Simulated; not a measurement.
**Si2H3 (doublet): one geometry, many settings**

What do other methods and options give for Si2H3 (doublet) at this geometry, and how long do they take?

Program: an electronic-structure code, Gaussian basis. Level of theory: the settings change from run to run. These are calculated values, not measurements.

17 further runs of the same task are left out: 1 for a known fault of the program, 7 that didn't finish, 9 set aside as unsound or not needed.

### Step 1. The system

The geometry is a PBE0/def2-TZVP stationary point (not a proven minimum).

5 atoms, charge 0, spin multiplicity 2.

Atoms are counted from 1 here; the program's logs count them from 0.

Bond lengths: Si1–Si2 2.282 Å, Si1–H3 1.492 Å, Si1–H4 1.491 Å, Si2–H5 1.528 Å. Angles: Si2–Si1–H3 129.4°, Si2–Si1–H4 123.7°, H3–Si1–H4 106.9°, Si1–Si2–H5 86.8°.

### Step 2. CCSD on ROHF/6-31G

The input, in.yaml:

```yaml
crystal:
  periodic: [false, false, false]
  atoms:
    - {symbol: Si, position_ang: [0.000000, 0.023519, 1.089742]}
    - {symbol: Si, position_ang: [0.000000, -0.076896, -1.189690]}
    - {symbol: H, position_ang: [0.000000, 1.216633, 1.985750]}
    - {symbol: H, position_ang: [0.000000, -1.180037, 1.969732]}
    - {symbol: H, position_ang: [0.000000, 1.450716, -1.170505]}
basis:
  gaussian: {orbitals: 6-31G}
magnetization: {spin_polarized: false, initial_magnetization: 1}
correlation: {method: ccsd, electrons: valence}
accuracy: high
```

Command:

```bash
dft run in.yaml --threads 1 --pin off --events-out ev --progress --plain --max-ram 2393MiB
```

The program printed, shortened:

```text
Functional definition: HF
  name "HF"
  cite "Fock, Z. Phys. 61, 126 (1930) doi:10.1007/BF01340294"
  parent pbe
[...]
714 factors; integrals over basis functions are off by at most 3.4e-9 eV
[...]
mean field -15766.72640389 eV, -579.4165082720 hartree, gradient 2.5e-8 eV, S^2 0.750000; 4 other end points of the search recorded, 0 dependent functions left out
[...]
determinant -15766.72640389 eV, -579.4165082720 hartree, with singles and doubles -15770.04144587 eV, -579.5383338176 hartree
determinant -15765.54252223 eV, -579.3730014234 hartree, with singles and doubles -15769.50859094 eV, -579.5187517600 hartree
determinant -15763.39578120 eV, -579.2941101458 hartree, with singles and doubles -15766.93491527 eV, -579.4241709239 hartree
determinant -15766.72640389 eV, -579.4165082720 hartree, with singles and doubles -15770.04104494 eV, -579.5383190836 hartree
determinant -15765.54252223 eV, -579.3730014234 hartree, with singles and doubles -15769.51144394 eV, -579.5188566060 hartree
10 core orbitals not correlated: weight in the atoms' cores, before any rotation towards them, 1.000 or more for the frozen orbitals, at most 0.000 for the correlated occupied ones
reference -15766.72640389 eV, -579.4165082720 hartree; 6, 5 occupied and 16, 17 virtual orbitals, 714 factors
second order -2.44154698 eV of doubles, -0.02223322 eV of singles
cycle   1  -3.31464047 eV  change    5.8e-7 eV  update   9.9e-7
[...]
cycle  12  -3.31463898 eV  change  -5.7e-10 eV  update  7.4e-10
Total energy: -15770.04104287 eV, -579.5383190077 hartree
```

Run time: 2.2 s. Hardware: 1 thread of Arm Neoverse V1, shared host.

From the report: correlation -3.3146 eV; T1 0.019; largest double amplitude 0.06.

### Step 3. CCSDT(Q) on ROHF/STO-3G

in.yaml: that of step 2 with these lines changed.

```diff
@@ -9,5 +9,6 @@
 basis:
-  gaussian: {orbitals: 6-31G}
+  gaussian: {orbitals: STO-3G}
 magnetization: {spin_polarized: false, initial_magnetization: 1}
-correlation: {method: ccsd, electrons: valence}
+hamiltonian: {pseudopotentials: {relativity: none}}
+correlation: {method: ccsdt_q, electrons: valence}
 accuracy: high
```

The command is unchanged.

The program printed, shortened:

```text
Functional definition: HF
  name "HF"
  cite "Fock, Z. Phys. 61, 126 (1930) doi:10.1007/BF01340294"
  parent pbe
[...]
364 factors; integrals over basis functions are off by at most 7.1e-9 eV
[...]
mean field -15586.97018184 eV, -572.8105889547 hartree, gradient 9.0e-9 eV, S^2 0.750000; 3 other end points of the search recorded, 0 dependent functions left out
determinant -15586.97018184 eV, -572.8105889547 hartree, with singles and doubles -15589.68235106 eV, -572.9102593353 hartree
determinant -15584.13220275 eV, -572.7062951469 hartree, with singles and doubles -15588.45612642 eV, -572.8651964109 hartree
10 core orbitals not correlated: weight in the atoms' cores, before any rotation towards them, 0.999 or more for the frozen orbitals, at most 0.000 for the correlated occupied ones
reference -15586.97018184 eV, -572.8105889547 hartree; 6, 5 occupied and 5, 6 virtual orbitals, 364 factors
second order -1.78418735 eV of doubles, -0.02969745 eV of singles
cycle   1  -2.35944021 eV  change   -5.4e-1 eV  update   7.9e-2
[...]
cycle  26  -2.77279408 eV  change   2.9e-10 eV  update  6.6e-10
perturbative correction -0.00200409 eV, -0.0000736490 hartree
Total energy: -15589.74498001 eV, -572.9125609068 hartree
```

Wall time 2.6 s (1 thread of Arm Neoverse V1, shared host).

From the report: correlation -2.7748 eV; T1 0.022; largest double amplitude 0.08.

### Step 4. HF/cc-pVDZ

in.yaml: that of step 3 with these lines changed.

```diff
@@ -9,6 +9,5 @@
 basis:
-  gaussian: {orbitals: STO-3G}
+  gaussian: {orbitals: cc-pVDZ}
 magnetization: {spin_polarized: false, initial_magnetization: 1}
-hamiltonian: {pseudopotentials: {relativity: none}}
-correlation: {method: ccsdt_q, electrons: valence}
-accuracy: high
+hamiltonian: {xc: hf}
+output: {orbitals: {seedname: orbitals}}
```

The command is unchanged.

The program printed:

```text
Functional definition: HF
  name "HF"
  cite "Fock, Z. Phys. 61, 126 (1930) doi:10.1007/BF01340294"
  parent pbe
  exchange = exact_x
  correlation = 0
497 factors; integrals over basis functions are off by at most 1.3e-3 eV
mean field evaluation 1: about -15768.6832 eV, gradient 9.8e0 eV
mean field evaluation 2: about -15768.6863 eV, gradient 9.8e0 eV
mean field evaluation 4: about -15769.3683 eV, gradient 9.5e-1 eV
mean field evaluation 8: about -15769.3842 eV, gradient 4.2e-3 eV
mean field evaluation 16: about -15768.0517 eV, gradient 3.3e-1 eV
mean field -15769.38423703 eV, -579.5141818382 hartree, gradient 1.1e-5 eV, S^2 0.750000; 0 other end points of the search recorded, 0 dependent functions left out
reference -15769.38423703 eV, -579.5141818382 hartree; 16, 15 occupied and 35, 36 virtual orbitals, 497 factors
Total energy: -15769.38423703 eV, -579.5141818382 hartree
```

Run time: 0.42 s. Hardware: 1 thread of Arm Neoverse V1, shared host.

### Step 5. CCSD on ROHF/6-31G*

in.yaml: that of step 4 with these lines changed.

```diff
@@ -9,5 +9,5 @@
 basis:
-  gaussian: {orbitals: cc-pVDZ}
+  gaussian: {orbitals: "6-31G*"}
 magnetization: {spin_polarized: false, initial_magnetization: 1}
-hamiltonian: {xc: hf}
-output: {orbitals: {seedname: orbitals}}
+correlation: {method: ccsd, electrons: valence}
+output: {forces: true}
```

Launched as before.

The program printed, shortened:

```text
Functional definition: HF
  name "HF"
  cite "Fock, Z. Phys. 61, 126 (1930) doi:10.1007/BF01340294"
  parent pbe
[...]
426 factors; integrals over basis functions are off by at most 1.2e-3 eV
[...]
mean field -15768.35911620 eV, -579.4765093427 hartree, gradient 1.9e-6 eV, S^2 0.750000; 4 other end points of the search recorded, 0 dependent functions left out
[...]
determinant -15768.35911620 eV, -579.4765093427 hartree, with singles and doubles -15773.27571159 eV, -579.6571908906 hartree
determinant -15767.01836128 eV, -579.4272375083 hartree, with singles and doubles -15772.33000761 eV, -579.6224369104 hartree
determinant -15765.03580205 eV, -579.3543798002 hartree, with singles and doubles -15770.22665040 eV, -579.5451399585 hartree
10 core orbitals not correlated: weight in the atoms' cores, before any rotation towards them, 1.000 or more for the frozen orbitals, at most 0.000 for the correlated occupied ones
reference -15768.35911620 eV, -579.4765093427 hartree; 6, 5 occupied and 28, 29 virtual orbitals, 426 factors
second order -3.85044193 eV of doubles, -0.03538009 eV of singles
cycle   1  -4.91649351 eV  change    1.0e-4 eV  update   5.3e-4
[...]
cycle   8  -4.91640329 eV  change    2.5e-6 eV  update   7.2e-7
[...]
Total energy: -15773.27551949 eV, -579.6571838310 hartree
Atom 0 at     0.000000     0.023519     1.089742 Å, force    -0.000000    -0.107877     0.217602 eV/Å
Atom 1 at     0.000000    -0.076896    -1.189690 Å, force    -0.000000     0.012237    -0.110189 eV/Å
Atom 2 at     0.000000     1.216633     1.985750 Å, force    -0.000000     0.112153    -0.017253 eV/Å
Atom 3 at     0.000000    -1.180037     1.969732 Å, force    -0.000000    -0.094755     0.018791 eV/Å
Atom 4 at     0.000000     1.450716    -1.170505 Å, force    -0.000000     0.078242    -0.108952 eV/Å
Dipole moment:    -0.000000     0.062615     0.170803 e Å
```

It took 3.4 s on 1 thread of Arm Neoverse V1, shared host.

From the report: correlation -4.9164 eV; T1 0.020; largest double amplitude 0.06.

### Step 6. CISD/def2-mTZVP

in.yaml: that of step 5 with these lines changed.

```diff
@@ -9,5 +9,6 @@
 basis:
-  gaussian: {orbitals: "6-31G*"}
+  gaussian: {orbitals: def2-mTZVP, fitting: {mean_field: def2-universal-jkfit}}
 magnetization: {spin_polarized: false, initial_magnetization: 1}
-correlation: {method: ccsd, electrons: valence}
+correlation: {active_space: {ras: {orbitals: [5, 1, 37], electrons: 11, max_holes: 2, max_particles: 2}, fixed_orbitals: true}}
+scf: {lower_state_search: off}
 output: {forces: true}
```

Same command.

The program printed, shortened:

```text
Functional definition: HF
  name "HF"
  cite "Fock, Z. Phys. 61, 126 (1930) doi:10.1007/BF01340294"
  parent pbe
[...]
310 factors; integrals over basis functions are off by at most 7.1e-1 eV
[...]
mean field -15769.23147520 eV, -579.5085679447 hartree, gradient 3.0e-6 eV, S^2 0.750000; 0 other end points of the search recorded, 0 dependent functions left out
reference -15769.23147520 eV, -579.5085679447 hartree; 16, 15 occupied and 37, 38 virtual orbitals, 310 factors
state -15773.72158304 eV, -579.6735763644 hartree
[...]
Total energy: -15773.72158304 eV, -579.6735763644 hartree
Atom 0 at     0.000000     0.023519     1.089742 Å, force     0.000000    -0.118941     0.375629 eV/Å
Atom 1 at     0.000000    -0.076896    -1.189690 Å, force     0.000000     0.150711    -0.012080 eV/Å
Atom 2 at     0.000000     1.216633     1.985750 Å, force     0.000000    -0.025868    -0.127063 eV/Å
Atom 3 at     0.000000    -1.180037     1.969732 Å, force    -0.000000     0.038629    -0.097247 eV/Å
Atom 4 at     0.000000     1.450716    -1.170505 Å, force    -0.000000    -0.044531    -0.139239 eV/Å
Dipole moment:     0.000000     0.037312     0.159726 e Å
Checks for a lower state left out: starts, cluster_reference, orbital_swaps, neighbouring_geometries, increment
```

Run time: 4.8 s. Hardware: 1 thread of Arm Neoverse V1, shared host.

From the report: 53,430 determinants.

### Step 7. BCCD(T) on UHF/def2-mTZVP

The input, in.yaml:

```yaml
crystal:
  periodic: [false, false, false]
  atoms:
    - {symbol: Si, position_ang: [0.000000, 0.023519, 1.089742]}
    - {symbol: Si, position_ang: [0.000000, -0.076896, -1.189690]}
    - {symbol: H, position_ang: [0.000000, 1.216633, 1.985750]}
    - {symbol: H, position_ang: [0.000000, -1.180037, 1.969732]}
    - {symbol: H, position_ang: [0.000000, 1.450716, -1.170505]}
basis:
  gaussian: {orbitals: def2-mTZVP}
magnetization: {spin_polarized: true, initial_magnetization: 1}
correlation: {method: bccd_t, electrons: outside_noble_gas, diis_vectors: 4}
scf: {lower_state_search: off}
output: {forces: true}
```

Same command.

The program printed, shortened:

```text
Functional definition: HF
  name "HF"
  cite "Fock, Z. Phys. 61, 126 (1930) doi:10.1007/BF01340294"
  parent pbe
[...]
473 factors; integrals over basis functions are off by at most 9.1e-4 eV
[...]
mean field -15769.29837598 eV, -579.5110265030 hartree, gradient 5.2e-6 eV, S^2 0.763744; 0 other end points of the search recorded, 0 dependent functions left out
10 core orbitals not correlated: weight in the atoms' cores, before any rotation towards them, 1.000 or more for the frozen orbitals, at most 0.000 for the correlated occupied ones
reference -15769.29837598 eV, -579.5110265030 hartree; 6, 5 occupied and 37, 38 virtual orbitals, 473 factors
second order -3.79228063 eV of doubles, -0.00000000 eV of singles
cycle   1  -4.48108086 eV  change   -6.9e-1 eV  update   7.9e-2
[...]
cycle  21  -4.79566445 eV  change    2.7e-8 eV  update   2.8e-8
perturbative correction -0.18032632 eV, -0.0066268701 hartree
[...]
Total energy: -15774.27436675 eV, -579.6938907909 hartree
Atom 0 at     0.000000     0.023519     1.089742 Å, force    -0.000000    -0.086828     0.285490 eV/Å
Atom 1 at     0.000000    -0.076896    -1.189690 Å, force     0.000000    -0.006956    -0.118230 eV/Å
Atom 2 at     0.000000     1.216633     1.985750 Å, force    -0.000000     0.070892    -0.029094 eV/Å
Atom 3 at     0.000000    -1.180037     1.969732 Å, force     0.000000    -0.059309    -0.023346 eV/Å
Atom 4 at     0.000000     1.450716    -1.170505 Å, force    -0.000000     0.082202    -0.114820 eV/Å
Dipole moment:     0.000000     0.031249     0.157937 e Å
Checks for a lower state left out: starts, cluster_reference, orbital_swaps, neighbouring_geometries, increment
```

Wall time 7.5 s (1 thread of Arm Neoverse V1, shared host).

From the report: ⟨S²⟩ of the determinant 0.764 (pure doublet: 0.75); correlation -4.9760 eV; largest double amplitude 0.06.

### Step 8. The runs in one table

Where basis and cores are those of an earlier UCCSDT(Q)/cc-pVDZ run (-15775.5304 eV), and the state is the same kind, the miss against it is given.

| level | correlated | functions | energy (eV) | from UCCSDT(Q) (meV) | time |
| --- | --- | --- | --- | --- | --- |
| CCSD on ROHF/6-31G | valence | 32 | -15770.0410 |  | 2.2 s |
| CCSDT(Q) on ROHF/STO-3G | valence | 21 | -15589.7450 |  | 2.6 s |
| HF/cc-pVDZ |  | 51 | -15769.3842 | 6146.1 | 0.42 s |
| CCSD on ROHF/6-31G* | valence | 44 | -15773.2755 |  | 3.4 s |
| CISD/def2-mTZVP | outside noble gas | 53 | -15773.7216 |  | 4.8 s |
| BCCD(T) on UHF/def2-mTZVP | outside noble gas | 53 | -15774.2744 |  | 7.5 s |

### Step 9. Outcome

```
quantity                             value
    runs                                 6
quickest                HF/cc-pVDZ, 0.42 s
 slowest  BCCD(T) on UHF/def2-mTZVP, 7.5 s
```

Total energies in different bases, with other cores or another treatment of relativity can't be set against each other. BCCD(T) on UHF/def2-mTZVP took 18 times as long as HF/cc-pVDZ; the jobs differ in more than the method. Hartree-Fock, CASSCF and CASCI lack dynamic correlation by design.
